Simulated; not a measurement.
**Al2HCl+ (doublet): one geometry, many settings**

Aim: run Al2HCl+ (doublet) at one geometry under a spread of methods and options, and see what each costs and gives.

Program: an electronic-structure code, Gaussian basis. Level of theory: the settings change from run to run. These are calculated values, not measurements.

14 further runs of the same task are left out: 3 that didn't finish, 11 set aside as unsound or not needed.

### 1 What is computed

The geometry is a PBE0/def2-TZVP stationary point (not a proven minimum) of the parent state, kept for this charge and spin.

4 atoms, charge 1, spin multiplicity 2.

Atoms are counted from 1 here; the program's logs count them from 0.

Bond lengths: Al1–Al2 2.540 Å, Al2–Cl3 2.112 Å, Al2–H4 1.583 Å. Angles: Al1–Al2–Cl3 115.3°, Al1–Al2–H4 123.6°, Cl3–Al2–H4 121.1°.

### 2 CASCI(11,8)/STO-3G

The input, in.yaml:

```yaml
crystal:
  periodic: [false, false, false]
  atoms:
    - {symbol: Al, position_ang: [0.000000, -0.394814, 2.233308]}
    - {symbol: Al, position_ang: [0.000000, 0.833312, 0.009660]}
    - {symbol: Cl, position_ang: [0.000000, -0.402256, -1.703598]}
    - {symbol: H, position_ang: [0.000000, 2.410685, -0.120119]}
basis:
  gaussian: {orbitals: STO-3G}
total_charge: 1
magnetization: {spin_polarized: false, initial_magnetization: 1}
hamiltonian: {pseudopotentials: {relativity: none}}
correlation: {active_space: {window: {electrons: 11, orbitals: 8}, fixed_orbitals: true}}
accuracy: high
```

Launch:

```console
> dft run in.yaml --threads 1 --pin off --events-out ev --progress --plain --max-ram 2393MiB
```

Standard output:

```text
Functional definition: HF
  name "HF"
  cite "Fock, Z. Phys. 61, 126 (1930) doi:10.1007/BF01340294"
  parent pbe
  exchange = exact_x
  correlation = 0
499 factors; integrals over basis functions are off by at most 1.3e-8 eV
mean field evaluation 1: about -25387.6458 eV, gradient 1.7e1 eV
mean field evaluation 2: about -25387.6707 eV, gradient 1.7e1 eV
mean field evaluation 4: about -25390.6959 eV, gradient 1.7e0 eV
mean field evaluation 8: about -25390.8089 eV, gradient 3.4e-2 eV
mean field evaluation 16: about -25387.5059 eV, gradient 7.4e0 eV
mean field -25390.80313571 eV, -933.0948047330 hartree, gradient 1.9e-8 eV, S^2 0.750000; 1 other end points of the search recorded, 0 dependent functions left out
reference -25390.80313571 eV, -933.0948047330 hartree; 22, 21 occupied and 6, 7 virtual orbitals, 499 factors
state -25391.21699102 eV, -933.1100136350 hartree
Total energy: -25391.21699102 eV, -933.1100136350 hartree
```

It took 0.66 s on 1 thread of Arm Neoverse N1, shared host.

From the report: 776 determinants; active occupations 2.00, 2.00, 2.00, 2.00, 1.96, 1.00, 0.03, 0.01.

### 3 HF/cc-pVDZ

Changes to in.yaml since step 2:

```diff
@@ -8,7 +8,8 @@
 basis:
-  gaussian: {orbitals: STO-3G}
+  gaussian: {orbitals: cc-pVDZ}
 total_charge: 1
 magnetization: {spin_polarized: false, initial_magnetization: 1}
-hamiltonian: {pseudopotentials: {relativity: none}}
-correlation: {active_space: {window: {electrons: 11, orbitals: 8}, fixed_orbitals: true}}
+hamiltonian: {xc: hf}
 accuracy: high
+scf: {lower_state_search: light}
+output: {orbitals: {seedname: orbitals}}
```

Same command.

Standard output:

```text
Functional definition: HF
  name "HF"
  cite "Fock, Z. Phys. 61, 126 (1930) doi:10.1007/BF01340294"
  parent pbe
  exchange = exact_x
  correlation = 0
1261 factors; integrals over basis functions are off by at most 3.5e-9 eV
mean field evaluation 1: about -25676.1347 eV, gradient 2.5e1 eV
mean field evaluation 2: about -25676.1395 eV, gradient 2.5e1 eV
mean field evaluation 4: about -25679.4860 eV, gradient 2.2e0 eV
mean field evaluation 8: about -25679.6090 eV, gradient 2.6e-1 eV
mean field evaluation 16: about -25679.6138 eV, gradient 1.5e-8 eV
mean field -25679.61383061 eV, -943.7084020076 hartree, gradient 1.5e-8 eV, S^2 0.750000; 0 other end points of the search recorded, 0 dependent functions left out
reference -25679.61383061 eV, -943.7084020076 hartree; 22, 21 occupied and 37, 38 virtual orbitals, 1261 factors
Total energy: -25679.61383061 eV, -943.7084020076 hartree
```

Wall time 2.8 s (1 thread of Arm Neoverse N1, shared host).

### 4 CCSD on ROHF/cc-pVDZ

Changes to in.yaml since step 3:

```diff
@@ -11,5 +11,4 @@
 magnetization: {spin_polarized: false, initial_magnetization: 1}
-hamiltonian: {xc: hf}
-accuracy: high
+correlation: {method: ccsd, electrons: outside_noble_gas}
 scf: {lower_state_search: light}
-output: {orbitals: {seedname: orbitals}}
+output: {forces: true}
```

Same command.

Standard output:

```text
Functional definition: HF
  name "HF"
  cite "Fock, Z. Phys. 61, 126 (1930) doi:10.1007/BF01340294"
  parent pbe
  exchange = exact_x
  correlation = 0
600 factors; integrals over basis functions are off by at most 8.8e-4 eV
mean field evaluation 1: about -25676.1369 eV, gradient 2.5e1 eV
mean field evaluation 2: about -25676.1397 eV, gradient 2.5e1 eV
mean field evaluation 4: about -25679.4863 eV, gradient 2.2e0 eV
mean field evaluation 8: about -25679.6089 eV, gradient 2.6e-1 eV
mean field evaluation 16: about -25678.7023 eV, gradient 1.4e1 eV
mean field evaluation 32: about -25677.8957 eV, gradient 5.8e-4 eV
mean field evaluation 64: about -25674.0996 eV, gradient 2.9e-3 eV
mean field evaluation 96: about -25677.4955 eV, gradient 3.4e-2 eV
mean field -25679.61376074 eV, -943.7083994399 hartree, gradient 2.1e-6 eV, S^2 0.750000; 2 other end points of the search recorded, 0 dependent functions left out
determinant -25679.61376074 eV, -943.7083994399 hartree, with singles and doubles -25686.42470313 eV, -943.9586969559 hartree
determinant -25677.89569881 eV, -943.6452618286 hartree, with singles and doubles -25684.95206746 eV, -943.9045785934 hartree
determinant -25677.49949733 eV, -943.6307016927 hartree, with singles and doubles -25684.53751005 eV, -943.8893438897 hartree
15 core orbitals not correlated: weight in the atoms' cores, before any rotation towards them, 1.000 or more for the frozen orbitals, at most 0.000 for the correlated occupied ones
reference -25679.61376074 eV, -943.7083994399 hartree; 7, 6 occupied and 37, 38 virtual orbitals, 600 factors
second order -5.78231263 eV of doubles, -0.05624384 eV of singles
cycle   1  -6.81188280 eV  change   -9.4e-4 eV  update   1.8e-3
cycle   2  -6.81197398 eV  change   -9.1e-5 eV  update   1.2e-3
cycle   3  -6.81214543 eV  change   -1.7e-4 eV  update   7.8e-4
cycle   4  -6.81224434 eV  change   -9.9e-5 eV  update   2.5e-4
cycle   5  -6.81255096 eV  change   -3.1e-4 eV  update   1.2e-4
cycle   6  -6.81271779 eV  change   -1.7e-4 eV  update   3.9e-5
cycle   7  -6.81274170 eV  change   -2.4e-5 eV  update   2.1e-5
cycle   8  -6.81272638 eV  change    1.5e-5 eV  update   1.3e-5
cycle   9  -6.81272311 eV  change    3.3e-6 eV  update   7.3e-6
cycle  10  -6.81272214 eV  change    9.7e-7 eV  update   4.2e-6
cycle  11  -6.81272527 eV  change   -3.1e-6 eV  update   2.0e-6
cycle  12  -6.81272523 eV  change    4.4e-8 eV  update   5.7e-7
the calculation of the forces begins
Total energy: -25686.42648597 eV, -943.9587624741 hartree
Atom 0 at     0.000000    -0.394814     2.233308 Å, force     0.000000    -0.855028     1.419023 eV/Å
Atom 1 at     0.000000     0.833312     0.009660 Å, force     0.000000     1.023036    -2.161913 eV/Å
Atom 2 at     0.000000    -0.402256    -1.703598 Å, force     0.000000    -0.044305     0.440251 eV/Å
Atom 3 at     0.000000     2.410685    -0.120119 Å, force    -0.000000    -0.123703     0.302639 eV/Å
Dipole moment:    -0.000000    -0.003028     1.733687 e Å
```

Run time: 13 s. Hardware: 1 thread of Arm Neoverse N1, shared host.

From the report: correlation -6.8127 eV; T1 0.030; largest double amplitude 0.05.

### 5 BCCD(T) on UHF/cc-pVDZ

Changes to in.yaml since step 4:

```diff
@@ -10,5 +10,5 @@
 total_charge: 1
-magnetization: {spin_polarized: false, initial_magnetization: 1}
-correlation: {method: ccsd, electrons: outside_noble_gas}
-scf: {lower_state_search: light}
+magnetization: {spin_polarized: true, initial_magnetization: 1}
+correlation: {method: bccd_t, electrons: valence}
+accuracy: high
 output: {forces: true}
```

The command is unchanged.

Standard output:

```text
Functional definition: HF
  name "HF"
  cite "Fock, Z. Phys. 61, 126 (1930) doi:10.1007/BF01340294"
  parent pbe
  exchange = exact_x
  correlation = 0
1261 factors; integrals over basis functions are off by at most 3.5e-9 eV
mean field evaluation 1: about -25676.0847 eV, gradient 1.9e1 eV
mean field evaluation 2: about -25676.0895 eV, gradient 1.9e1 eV
mean field evaluation 4: about -25679.5933 eV, gradient 2.1e0 eV
mean field evaluation 8: about -25679.7310 eV, gradient 2.2e-1 eV
mean field evaluation 16: about -25679.0647 eV, gradient 8.7e0 eV
mean field evaluation 32: about -25678.0603 eV, gradient 3.6e-2 eV
mean field evaluation 64: about -25675.1190 eV, gradient 1.0e-1 eV
mean field evaluation 96: about -25678.0605 eV, gradient 1.8e-3 eV
mean field -25679.73417562 eV, -943.7128246052 hartree, gradient 5.6e-8 eV, S^2 0.775757; 2 other end points of the search recorded, 0 dependent functions left out
determinant -25679.73417562 eV, -943.7128246052 hartree, with singles and doubles -25686.43125137 eV, -943.9589375993 hartree
determinant -25678.06047595 eV, -943.6513172766 hartree, with singles and doubles -25684.92320318 eV, -943.9035178508 hartree
determinant -25677.75789025 eV, -943.6401974574 hartree, with singles and doubles -25684.50513961 eV, -943.8881542977 hartree
15 core orbitals not correlated: weight in the atoms' cores, before any rotation towards them, 1.000 or more for the frozen orbitals, at most 0.000 for the correlated occupied ones
reference -25679.73417562 eV, -943.7128246052 hartree; 7, 6 occupied and 37, 38 virtual orbitals, 1261 factors
second order -5.73343515 eV of doubles, -0.00000000 eV of singles
cycle   1  -6.69197546 eV  change    5.1e-3 eV  update   7.9e-3
cycle   2  -6.69101552 eV  change    9.6e-4 eV  update   2.8e-3
cycle   3  -6.69017113 eV  change    8.4e-4 eV  update   1.8e-3
cycle   4  -6.68975866 eV  change    4.1e-4 eV  update   9.2e-4
cycle   5  -6.69028677 eV  change   -5.3e-4 eV  update   4.7e-4
cycle   6  -6.69058282 eV  change   -3.0e-4 eV  update   1.7e-4
cycle   7  -6.69061701 eV  change   -3.4e-5 eV  update   6.8e-5
cycle   8  -6.69062883 eV  change   -1.2e-5 eV  update   2.4e-5
cycle   9  -6.69063102 eV  change   -2.2e-6 eV  update   1.1e-5
cycle  10  -6.69062803 eV  change    3.0e-6 eV  update   5.6e-6
cycle  11  -6.69062680 eV  change    1.2e-6 eV  update   3.3e-6
cycle  12  -6.69062627 eV  change    5.3e-7 eV  update   2.0e-6
cycle  13  -6.69062599 eV  change    2.7e-7 eV  update   1.3e-6
cycle  14  -6.69062594 eV  change    5.4e-8 eV  update   7.3e-7
cycle  15  -6.69062600 eV  change   -6.2e-8 eV  update   3.7e-7
cycle  16  -6.69062608 eV  change   -8.1e-8 eV  update   1.6e-7
cycle  17  -6.69062616 eV  change   -8.1e-8 eV  update   8.7e-8
cycle  18  -6.69062618 eV  change   -1.8e-8 eV  update   4.3e-8
cycle  19  -6.69062620 eV  change   -1.6e-8 eV  update   2.8e-8
cycle  20  -6.69062594 eV  change    2.6e-7 eV  update   8.9e-8
cycle  21  -6.69062588 eV  change    5.5e-8 eV  update   3.1e-8
cycle  22  -6.69062587 eV  change    1.7e-8 eV  update   1.1e-8
cycle  23  -6.69062586 eV  change    4.4e-9 eV  update   4.5e-9
cycle  24  -6.69062586 eV  change    1.2e-9 eV  update   1.7e-9
cycle  25  -6.69062586 eV  change   2.9e-10 eV  update  6.7e-10
perturbative correction -0.17251544 eV, -0.0063398255 hartree
the calculation of the forces begins
Total energy: -25686.59731692 eV, -943.9650403959 hartree
Atom 0 at     0.000000    -0.394814     2.233308 Å, force     0.000000    -0.854032     1.414896 eV/Å
Atom 1 at     0.000000     0.833312     0.009660 Å, force    -0.000000     1.011916    -2.108865 eV/Å
Atom 2 at     0.000000    -0.402256    -1.703598 Å, force     0.000000    -0.071050     0.399244 eV/Å
Atom 3 at     0.000000     2.410685    -0.120119 Å, force     0.000000    -0.086834     0.294725 eV/Å
Dipole moment:    -0.000000    -0.007877     1.701151 e Å
```

Wall time 52 s (1 thread of Arm Neoverse N1, shared host); peak memory 0.47 GiB.

From the report: ⟨S²⟩ of the determinant 0.776 (pure doublet: 0.75); correlation -6.8631 eV; largest double amplitude 0.05.

### 6 BCCD on UHF/cc-pVDZ

Changes to in.yaml since step 5:

```diff
@@ -8,7 +8,8 @@
 basis:
-  gaussian: {orbitals: cc-pVDZ}
+  gaussian: {orbitals: cc-pVDZ, point_charges: [{charge: 0.50, position_ang: [4.759, -0.941, 0.159]}]}
 total_charge: 1
 magnetization: {spin_polarized: true, initial_magnetization: 1}
-correlation: {method: bccd_t, electrons: valence}
+correlation: {method: bccd, electrons: outside_noble_gas}
 accuracy: high
+scf: {lower_state_search: light}
 output: {forces: true}
```

The command is unchanged.

Standard output:

```text
Functional definition: HF
  name "HF"
  cite "Fock, Z. Phys. 61, 126 (1930) doi:10.1007/BF01340294"
  parent pbe
  exchange = exact_x
  correlation = 0
1261 factors; integrals over basis functions are off by at most 3.5e-9 eV
mean field evaluation 1: about -25674.6504 eV, gradient 1.9e1 eV
mean field evaluation 2: about -25674.6553 eV, gradient 1.9e1 eV
mean field evaluation 4: about -25678.1731 eV, gradient 2.1e0 eV
mean field evaluation 8: about -25678.3131 eV, gradient 2.2e-1 eV
mean field evaluation 16: about -25678.3165 eV, gradient 1.5e-8 eV
mean field evaluation 32: about -25678.2674 eV, gradient 1.4e0 eV
mean field evaluation 64: about -25676.3583 eV, gradient 2.3e-1 eV
mean field evaluation 96: about -25673.7424 eV, gradient 2.7e-2 eV
mean field evaluation 128: about -25676.7372 eV, gradient 3.9e-3 eV
mean field evaluation 160: about -25674.0638 eV, gradient 5.1e0 eV
mean field evaluation 192: about -25676.7372 eV, gradient 8.1e-4 eV
mean field -25678.31647777 eV, -943.6607251702 hartree, gradient 1.5e-8 eV, S^2 0.775797; 5 other end points of the search recorded, 0 dependent functions left out
determinant -25678.31647777 eV, -943.6607251702 hartree, with singles and doubles -25685.02163466 eV, -943.9071351408 hartree
determinant -25676.73722619 eV, -943.6026887448 hartree, with singles and doubles -25683.60840642 eV, -943.8551999608 hartree
determinant -25676.34829740 eV, -943.5883958754 hartree, with singles and doubles -25683.10694287 eV, -943.8367715155 hartree
15 core orbitals not correlated: weight in the atoms' cores, before any rotation towards them, 1.000 or more for the frozen orbitals, at most 0.000 for the correlated occupied ones
reference -25678.31647777 eV, -943.6607251702 hartree; 7, 6 occupied and 37, 38 virtual orbitals, 1261 factors
second order -5.74022512 eV of doubles, -0.00000000 eV of singles
cycle   1  -6.69992623 eV  change    5.2e-3 eV  update   8.0e-3
cycle   2  -6.69897630 eV  change    9.5e-4 eV  update   2.8e-3
cycle   3  -6.69813446 eV  change    8.4e-4 eV  update   1.9e-3
cycle   4  -6.69770824 eV  change    4.3e-4 eV  update   9.3e-4
cycle   5  -6.69824727 eV  change   -5.4e-4 eV  update   4.7e-4
cycle   6  -6.69854849 eV  change   -3.0e-4 eV  update   1.8e-4
cycle   7  -6.69858281 eV  change   -3.4e-5 eV  update   7.0e-5
cycle   8  -6.69859465 eV  change   -1.2e-5 eV  update   2.5e-5
cycle   9  -6.69859684 eV  change   -2.2e-6 eV  update   1.2e-5
cycle  10  -6.69859344 eV  change    3.4e-6 eV  update   6.2e-6
cycle  11  -6.69859212 eV  change    1.3e-6 eV  update   3.8e-6
cycle  12  -6.69859152 eV  change    6.0e-7 eV  update   2.3e-6
cycle  13  -6.69859122 eV  change    3.0e-7 eV  update   1.5e-6
cycle  14  -6.69859134 eV  change   -1.2e-7 eV  update   8.6e-7
cycle  15  -6.69859144 eV  change   -1.0e-7 eV  update   4.4e-7
cycle  16  -6.69859148 eV  change   -4.1e-8 eV  update   2.3e-7
cycle  17  -6.69859158 eV  change   -9.7e-8 eV  update   1.5e-7
cycle  18  -6.69859158 eV  change   -2.0e-9 eV  update   1.0e-7
cycle  19  -6.69859162 eV  change   -3.8e-8 eV  update   7.5e-8
cycle  20  -6.69859164 eV  change   -2.4e-8 eV  update   5.9e-8
cycle  21  -6.69859164 eV  change    4.3e-9 eV  update   4.4e-8
cycle  22  -6.69859165 eV  change   -1.5e-8 eV  update   3.4e-8
cycle  23  -6.69859135 eV  change    3.0e-7 eV  update   8.7e-8
cycle  24  -6.69859131 eV  change    4.1e-8 eV  update   3.0e-8
cycle  25  -6.69859129 eV  change    1.4e-8 eV  update   1.3e-8
cycle  26  -6.69859129 eV  change    5.5e-9 eV  update   6.5e-9
cycle  27  -6.69859129 eV  change   7.6e-10 eV  update   3.4e-9
cycle  28  -6.69859129 eV  change  -8.7e-11 eV  update   1.9e-9
cycle  29  -6.69859129 eV  change   7.3e-11 eV  update  9.9e-10
the calculation of the forces begins
Total energy: -25685.01506906 eV, -943.9068938595 hartree
Atom 0 at     0.000000    -0.394814     2.233308 Å, force    -0.141296    -0.853358     1.512701 eV/Å
Atom 1 at     0.000000     0.833312     0.009660 Å, force    -0.227046     1.094564    -2.188605 eV/Å
Atom 2 at     0.000000    -0.402256    -1.703598 Å, force     0.075578    -0.055429     0.460127 eV/Å
Atom 3 at     0.000000     2.410685    -0.120119 Å, force     0.042124    -0.123134     0.302290 eV/Å
Dipole moment:    -0.113229     0.024224     1.750708 e Å
```

It took 51 s on 1 thread of Arm Neoverse N1, shared host; peak memory 0.43 GiB.

From the report: ⟨S²⟩ of the determinant 0.776 (pure doublet: 0.75); correlation -6.6986 eV; largest double amplitude 0.05.

### 7 All runs side by side

Where basis and cores are those of an earlier UCCSDT(Q)/cc-pVDZ run (-25686.6392 eV), and the state is the same kind, the miss against it is given.

| level | correlated | functions | energy (eV) | from UCCSDT(Q) (meV) | time |
| --- | --- | --- | --- | --- | --- |
| CASCI(11,8)/STO-3G |  | 28 | -25391.2170 |  | 0.66 s |
| HF/cc-pVDZ |  | 59 | -25679.6138 | 7025.4 | 2.8 s |
| CCSD on ROHF/cc-pVDZ | outside noble gas | 59 | -25686.4265 | 212.7 | 13 s |
| BCCD(T) on UHF/cc-pVDZ | valence | 59 | -25686.5973 | 41.9 | 52 s |
| BCCD on UHF/cc-pVDZ (beside a point charge) | outside noble gas | 59 | -25685.0151 |  | 51 s |

### 8 Summary of results

| quantity | value |
| --- | --- |
| runs | 5 |
| quickest | CASCI(11,8)/STO-3G, 0.66 s |
| slowest | BCCD(T) on UHF/cc-pVDZ, 52 s |

What this shows: Total energies in different bases, with other cores or another treatment of relativity can't be set against each other. BCCD(T) on UHF/cc-pVDZ took 79 times as long as CASCI(11,8)/STO-3G; the jobs differ in more than the method. Among the correlated runs with a miss given, it spans +42 to +213 meV. Hartree-Fock, CASSCF and CASCI lack dynamic correlation by design.
